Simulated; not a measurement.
Ag2O in space group Pn-3m (No. 224; Ag on 4c, O on 2a), plane-wave PAW PBE, all energies at zero smearing, with the estimated change up to a 700 eV cutoff added, with one set of potentials and settings (totals compare only within such a set). Cell of 6 atoms (4 Ag, 2 O): -31492.710 eV.

```
element                            reference phase  E (eV/atom)
-------  -----------------------------------------  -----------
Ag                       R-3m, 3 atoms in the cell   -7590.5531
O        C2/m, 4 atoms in the cell, spin-polarised    -565.0000
```

Formation energy per atom, worked out: (-31492.710 − 4×(-7590.5531) − 2×(-565.0000))/6 = -0.083 eV/atom (-8 kJ per mol of atoms), at 0 K, without zero-point energy or fitted corrections.

Measured, for comparison: ΔH_f (eV/atom) -0.11 [room temperature; 298 K; as given in arXiv:1811.08952] against -0.08. The calculation is for a static lattice.

Symmetry was held in the PBE relaxation; of distortions, only those at the zone centre were tested. No spin polarisation was allowed. The references are the lowest solids computed at this level, not always the standard phases (solids in place of the gases).

Potentials: the later of the program's two PAW sets.
